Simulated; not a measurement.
# Al₂O (triplet): PBE, revPBE, r2SCAN, PBE0, B3LYP, wB97M-V over vertical spin and charge gaps, cc-pVTZ

How well do these functionals follow the top wave-function level for Al₂O (triplet) over vertical spin and charge gaps?

The runs use an electronic-structure code, Gaussian basis; cc-pVTZ, all electrons in the functionals.

To be run: PBE, revPBE, r2SCAN, PBE0, B3LYP, wB97M-V, at charge 0, triplet; charge 0, singlet; charge 0, quintet; charge 1, doublet; charge 1, quartet (not every functional at every point).

9 further runs of the same task are left out: 5 for a known fault of the program, 4 set aside as unsound or not needed.

### 1 The geometry

The geometry is a PBE0/def2-TZVP stationary point (not a proven minimum).

3 atoms, charge 0, spin multiplicity 3.

Atoms are counted from 1 here; the program's logs count them from 0.

Bond lengths: Al1–Al2 2.555 Å, Al2–O3 1.606 Å. Angles: Al1–Al2–O3 180.0°.

No dispersion term is added; wB97M-V holds VV10 nonlocal correlation. B3LYP takes the VWN-RPA correlation.

The geometry shown and the zero of energy belong to the point charge 0, triplet. The yardstick, UCCSD(T), and other wave-function levels (R restricted, U unrestricted, valence and pair active spaces) come from earlier runs.

### 2 PBE, charge 0, triplet

The input, in.yaml:

```yaml
crystal:
  periodic: [false, false, false]
  atoms:
    - {symbol: Al, position_ang: [0.000000, 0.000000, 2.238600]}
    - {symbol: Al, position_ang: [0.000000, 0.000000, -0.316100]}
    - {symbol: O, position_ang: [0.000000, 0.000000, -1.922500]}
basis:
  gaussian: {orbitals: cc-pVTZ}
magnetization: {spin_polarized: true, initial_magnetization: 2}
hamiltonian: {xc: {name: PBE}}
output: {orbitals: {seedname: orbitals}}
```

The run is started by

```bash
$ dft run in.yaml --threads 2 --pin off --events-out ev --progress --plain --max-ram 24576MiB --backend cuda --devices 0, --max-vram 18GiB
```

What it wrote, cut to the lines that bear on the results:

```text
Functional definition: PBE
  name "PBE"
  cite "Perdew, Burke & Ernzerhof, Phys. Rev. Lett. 77, 3865 (1996) doi:10.1103/PhysRevLett.77.3865"
  parent pbe
[...]
713 factors; their error is unknown
[...]
mean field -15230.44383690 eV, -559.7084874405 hartree, gradient 3.4e-5 eV, S^2 2.006049; 8 other end points of the search recorded, 0 dependent functions left out
reference -15230.44387331 eV, -559.7084887785 hartree; 18, 16 occupied and 80, 82 virtual orbitals, 713 factors
Total energy: -15230.44387331 eV, -559.7084887785 hartree
```

Run time: 19 s. Hardware: 1 × H100 (card shared with other runs) with 2 threads of AMD EPYC 7R13, shared host; peak host memory 0.76 GiB.

From the report: ⟨S²⟩ of the determinant 2.006 (pure triplet: 2.00).

### 3 PBE, charge 0, singlet

in.yaml, as its differences from that of step 2:

```diff
@@ -8,3 +8,3 @@
   gaussian: {orbitals: cc-pVTZ}
-magnetization: {spin_polarized: true, initial_magnetization: 2}
+magnetization: {spin_polarized: true, initial_magnetization: 0}
 hamiltonian: {xc: {name: PBE}}
```

The run is started by

```bash
$ dft run in.yaml --threads 1 --pin off --events-out ev --progress --plain --max-ram 4096MiB --backend cpu
```

What it wrote, cut to the lines that bear on the results:

```text
Functional definition: PBE
  name "PBE"
  cite "Perdew, Burke & Ernzerhof, Phys. Rev. Lett. 77, 3865 (1996) doi:10.1103/PhysRevLett.77.3865"
  parent pbe
[...]
713 factors; their error is unknown
[...]
mean field -15231.36718177 eV, -559.7424197386 hartree, gradient 6.8e-6 eV, S^2 0.000000; 9 other end points of the search recorded, 0 dependent functions left out
reference -15231.36721521 eV, -559.7424209676 hartree; 17, 17 occupied and 81, 81 virtual orbitals, 713 factors
Total energy: -15231.36721521 eV, -559.7424209676 hartree
```

Wall time 11 s (1 thread of AMD EPYC 7R13, shared host).

From the report: ⟨S²⟩ of the determinant 0.000 (pure singlet: 0.00).

From charge 0, triplet: -89.1 kJ/mol.

### 4 PBE, charge 0, quintet

in.yaml, as its differences from that of step 3:

```diff
@@ -8,3 +8,3 @@
   gaussian: {orbitals: cc-pVTZ}
-magnetization: {spin_polarized: true, initial_magnetization: 0}
+magnetization: {spin_polarized: true, initial_magnetization: 4}
 hamiltonian: {xc: {name: PBE}}
```

The run is started by

```bash
$ dft run in.yaml --threads 2 --pin off --events-out ev --progress --plain --max-ram 24576MiB --backend cuda --devices 0, --max-vram 18GiB
```

What it wrote, cut to the lines that bear on the results:

```text
Functional definition: PBE
  name "PBE"
  cite "Perdew, Burke & Ernzerhof, Phys. Rev. Lett. 77, 3865 (1996) doi:10.1103/PhysRevLett.77.3865"
  parent pbe
[...]
713 factors; their error is unknown
[...]
mean field -15227.80602509 eV, -559.6115496445 hartree, gradient 8.0e-6 eV, S^2 6.005545; 11 other end points of the search recorded, 0 dependent functions left out
reference -15227.80606328 eV, -559.6115510479 hartree; 19, 15 occupied and 79, 83 virtual orbitals, 713 factors
Total energy: -15227.80606328 eV, -559.6115510479 hartree
```

Run time: 14 s. Hardware: 1 × H100 (card shared with other runs) with 2 threads of AMD EPYC 7R13, shared host; peak host memory 0.76 GiB.

From the report: ⟨S²⟩ of the determinant 6.006 (pure quintet: 6.00).

From charge 0, triplet: +254.5 kJ/mol.

### 5 PBE, charge 1, doublet

in.yaml, as its differences from that of step 4:

```diff
@@ -8,3 +8,4 @@
   gaussian: {orbitals: cc-pVTZ}
-magnetization: {spin_polarized: true, initial_magnetization: 4}
+total_charge: 1
+magnetization: {spin_polarized: true, initial_magnetization: 1}
 hamiltonian: {xc: {name: PBE}}
```

Launched as before.

What it wrote, cut to the lines that bear on the results:

```text
Functional definition: PBE
  name "PBE"
  cite "Perdew, Burke & Ernzerhof, Phys. Rev. Lett. 77, 3865 (1996) doi:10.1103/PhysRevLett.77.3865"
  parent pbe
[...]
713 factors; their error is unknown
[...]
mean field -15223.27302122 eV, -559.4449648247 hartree, gradient 4.1e-6 eV, S^2 0.759097; 11 other end points of the search recorded, 0 dependent functions left out
reference -15223.27306137 eV, -559.4449663002 hartree; 17, 16 occupied and 81, 82 virtual orbitals, 713 factors
Total energy: -15223.27306137 eV, -559.4449663002 hartree
```

Wall time 22 s (1 × H100 (card shared with other runs) with 2 threads of AMD EPYC 7R13, shared host); peak host memory 0.77 GiB.

From the report: ⟨S²⟩ of the determinant 0.759 (pure doublet: 0.75).

From charge 0, triplet: +691.9 kJ/mol.

### 6 PBE, charge 1, quartet

in.yaml, as its differences from that of step 5:

```diff
@@ -9,3 +9,3 @@
 total_charge: 1
-magnetization: {spin_polarized: true, initial_magnetization: 1}
+magnetization: {spin_polarized: true, initial_magnetization: 3}
 hamiltonian: {xc: {name: PBE}}
```

Same command.

What it wrote, cut to the lines that bear on the results:

```text
Functional definition: PBE
  name "PBE"
  cite "Perdew, Burke & Ernzerhof, Phys. Rev. Lett. 77, 3865 (1996) doi:10.1103/PhysRevLett.77.3865"
  parent pbe
[...]
713 factors; their error is unknown
[...]
mean field -15221.13706559 eV, -559.3664699032 hartree, gradient 8.2e-6 eV, S^2 3.756911; 12 other end points of the search recorded, 0 dependent functions left out
reference -15221.13710730 eV, -559.3664714359 hartree; 18, 15 occupied and 80, 83 virtual orbitals, 713 factors
Total energy: -15221.13710730 eV, -559.3664714359 hartree
```

Run time: 9 s. Hardware: 1 × H100 (card shared with other runs) with 2 threads of AMD EPYC 7R13, shared host; peak host memory 0.76 GiB.

From the report: ⟨S²⟩ of the determinant 3.757 (pure quartet: 3.75).

From charge 0, triplet: +898.0 kJ/mol.

### 7 revPBE, charge 0, triplet

in.yaml, as its differences from that of step 6:

```diff
@@ -8,5 +8,3 @@
   gaussian: {orbitals: cc-pVTZ}
-total_charge: 1
-magnetization: {spin_polarized: true, initial_magnetization: 3}
-hamiltonian: {xc: {name: PBE}}
-output: {orbitals: {seedname: orbitals}}
+magnetization: {spin_polarized: true, initial_magnetization: 2}
+hamiltonian: {xc: {name: revPBE}}
```

Same command.

What it wrote, cut to the lines that bear on the results:

```text
Functional definition: revPBE
  name "revPBE"
  cite "Zhang & Yang, Phys. Rev. Lett. 80, 890 (1998) doi:10.1103/PhysRevLett.80.890"
  cite "Perdew, Burke & Ernzerhof, Phys. Rev. Lett. 77, 3865 (1996) doi:10.1103/PhysRevLett.77.3865"
[...]
713 factors; their error is unknown
[...]
mean field -15236.45933442 eV, -559.9295528969 hartree, gradient 6.5e-5 eV, S^2 2.006958; 8 other end points of the search recorded, 0 dependent functions left out
reference -15236.45937975 eV, -559.9295545627 hartree; 18, 16 occupied and 80, 82 virtual orbitals, 713 factors
Total energy: -15236.45937975 eV, -559.9295545627 hartree
```

Wall time 29 s (1 × H100 (card shared with other runs) with 2 threads of AMD EPYC 7R13, shared host); peak host memory 0.77 GiB.

From the report: ⟨S²⟩ of the determinant 2.007 (pure triplet: 2.00).

### 8 revPBE, charge 1, doublet

in.yaml, as its differences from that of step 7:

```diff
@@ -8,3 +8,4 @@
   gaussian: {orbitals: cc-pVTZ}
-magnetization: {spin_polarized: true, initial_magnetization: 2}
+total_charge: 1
+magnetization: {spin_polarized: true, initial_magnetization: 1}
 hamiltonian: {xc: {name: revPBE}}
```

Launched as before.

What it wrote, cut to the lines that bear on the results:

```text
Functional definition: revPBE
  name "revPBE"
  cite "Zhang & Yang, Phys. Rev. Lett. 80, 890 (1998) doi:10.1103/PhysRevLett.80.890"
  cite "Perdew, Burke & Ernzerhof, Phys. Rev. Lett. 77, 3865 (1996) doi:10.1103/PhysRevLett.77.3865"
[...]
713 factors; their error is unknown
[...]
mean field -15229.30985087 eV, -559.6668142227 hartree, gradient 6.1e-6 eV, S^2 0.760572; 11 other end points of the search recorded, 0 dependent functions left out
reference -15229.30990080 eV, -559.6668160574 hartree; 17, 16 occupied and 81, 82 virtual orbitals, 713 factors
Total energy: -15229.30990080 eV, -559.6668160574 hartree
```

Run time: 15 s. Hardware: 1 × H100 (card shared with other runs) with 2 threads of AMD EPYC 7R13, shared host; peak host memory 0.76 GiB.

From the report: ⟨S²⟩ of the determinant 0.761 (pure doublet: 0.75).

From charge 0, triplet: +689.8 kJ/mol.

### 9 r2SCAN, charge 0, triplet

in.yaml, as its differences from that of step 8:

```diff
@@ -8,4 +8,4 @@
   gaussian: {orbitals: cc-pVTZ}
-total_charge: 1
-magnetization: {spin_polarized: true, initial_magnetization: 1}
-hamiltonian: {xc: {name: revPBE}}
+magnetization: {spin_polarized: true, initial_magnetization: 2}
+hamiltonian: {xc: {name: r2SCAN}}
+output: {forces: true}
```

Launched as before.

What it wrote:

```text
Functional definition: r2SCAN
  name "r2SCAN"
  cite "Furness, Kaplan, Ning, Perdew & Sun, J. Phys. Chem. Lett. 11, 8208 (2020) doi:10.1021/acs.jpclett.0c02405"
  cite "Furness, Kaplan, Ning, Perdew & Sun, J. Phys. Chem. Lett. 11, 9248 (2020) doi:10.1021/acs.jpclett.0c03077"
  parent r2scan
  parameter k0 = 0.174
  parameter k1 = 0.065
  parameter a1 = 4.9479
  exchange = r2scan_x(k0 = k0, k1 = k1, a1 = a1)
  correlation = r2scan_c
713 factors; their error is unknown
mean field evaluation 1: about -15223.6715 eV, gradient 5.6e1 eV
mean field evaluation 2: about -14943.7534 eV, gradient 1.3e2 eV
mean field evaluation 4: about -15154.8353 eV, gradient 8.4e1 eV
mean field evaluation 8: about -15237.3320 eV, gradient 7.6e-1 eV
mean field evaluation 16: about -15237.3225 eV, gradient 6.0e-3 eV
mean field evaluation 32: about -15235.8706 eV, gradient 3.8e-5 eV
mean field evaluation 64: about -15235.7863 eV, gradient 5.4e-1 eV
mean field -15237.32245785 eV, -559.9612720978 hartree, gradient 3.6e-5 eV, S^2 2.014079; 10 other end points of the search recorded, 0 dependent functions left out
the calculation of the forces begins
reference -15237.32247433 eV, -559.9612727036 hartree; 18, 16 occupied and 80, 82 virtual orbitals, 713 factors
Total energy: -15237.32247433 eV, -559.9612727036 hartree
Atom 0 at     0.000000     0.000000     2.238600 Å, force    -0.000000     0.000000    -0.031483 eV/Å
Atom 1 at     0.000000     0.000000    -0.316100 Å, force     0.000000    -0.000000     0.622380 eV/Å
Atom 2 at     0.000000     0.000000    -1.922500 Å, force    -0.000000     0.000000    -0.590897 eV/Å
Dipole moment:     0.000000    -0.000000     1.236058 e Å
```

It took 17 s on 1 × H100 (card shared with other runs) with 2 threads of AMD EPYC 7R13, shared host; peak host memory 0.78 GiB.

From the report: ⟨S²⟩ of the determinant 2.014 (pure triplet: 2.00).

### 10 r2SCAN, charge 0, singlet

in.yaml, as its differences from that of step 9:

```diff
@@ -8,4 +8,3 @@
   gaussian: {orbitals: cc-pVTZ}
-magnetization: {spin_polarized: true, initial_magnetization: 2}
+magnetization: {spin_polarized: true, initial_magnetization: 0}
 hamiltonian: {xc: {name: r2SCAN}}
-output: {forces: true}
```

The run is started by

```bash
$ dft run in.yaml --threads 1 --pin off --events-out ev --progress --plain --max-ram 4096MiB --backend cpu
```

What it wrote, cut to the lines that bear on the results:

```text
Functional definition: r2SCAN
  name "r2SCAN"
  cite "Furness, Kaplan, Ning, Perdew & Sun, J. Phys. Chem. Lett. 11, 8208 (2020) doi:10.1021/acs.jpclett.0c02405"
  cite "Furness, Kaplan, Ning, Perdew & Sun, J. Phys. Chem. Lett. 11, 9248 (2020) doi:10.1021/acs.jpclett.0c03077"
  parent r2scan
[...]
713 factors; their error is unknown
[...]
mean field -15238.03921515 eV, -559.9876124427 hartree, gradient 8.4e-6 eV, S^2 0.169589; 12 other end points of the search recorded, 0 dependent functions left out
reference -15238.03923129 eV, -559.9876130360 hartree; 17, 17 occupied and 81, 81 virtual orbitals, 713 factors
Total energy: -15238.03923129 eV, -559.9876130360 hartree
```

It took 25 s on 1 thread of AMD EPYC 7R13, shared host; peak memory 0.27 GiB.

From the report: ⟨S²⟩ of the determinant 0.170 (pure singlet: 0.00).

From charge 0, triplet: -69.2 kJ/mol.

### 11 r2SCAN, charge 0, quintet

in.yaml, as its differences from that of step 10:

```diff
@@ -8,3 +8,3 @@
   gaussian: {orbitals: cc-pVTZ}
-magnetization: {spin_polarized: true, initial_magnetization: 0}
+magnetization: {spin_polarized: true, initial_magnetization: 4}
 hamiltonian: {xc: {name: r2SCAN}}
```

The run is started by

```bash
$ dft run in.yaml --threads 2 --pin off --events-out ev --progress --plain --max-ram 24576MiB --backend cuda --devices 0, --max-vram 18GiB
```

What it wrote, cut to the lines that bear on the results:

```text
Functional definition: r2SCAN
  name "r2SCAN"
  cite "Furness, Kaplan, Ning, Perdew & Sun, J. Phys. Chem. Lett. 11, 8208 (2020) doi:10.1021/acs.jpclett.0c02405"
  cite "Furness, Kaplan, Ning, Perdew & Sun, J. Phys. Chem. Lett. 11, 9248 (2020) doi:10.1021/acs.jpclett.0c03077"
  parent r2scan
[...]
713 factors; their error is unknown
[...]
mean field -15235.09570684 eV, -559.8794405077 hartree, gradient 9.7e-6 eV, S^2 6.015178; 5 other end points of the search recorded, 0 dependent functions left out
reference -15235.09572334 eV, -559.8794411139 hartree; 19, 15 occupied and 79, 83 virtual orbitals, 713 factors
Total energy: -15235.09572334 eV, -559.8794411139 hartree
```

Wall time 16 s (1 × H100 (card shared with other runs) with 2 threads of AMD EPYC 7R13, shared host); peak host memory 0.79 GiB.

From the report: ⟨S²⟩ of the determinant 6.015 (pure quintet: 6.00).

From charge 0, triplet: +214.8 kJ/mol.

[end of part 1 of 3]
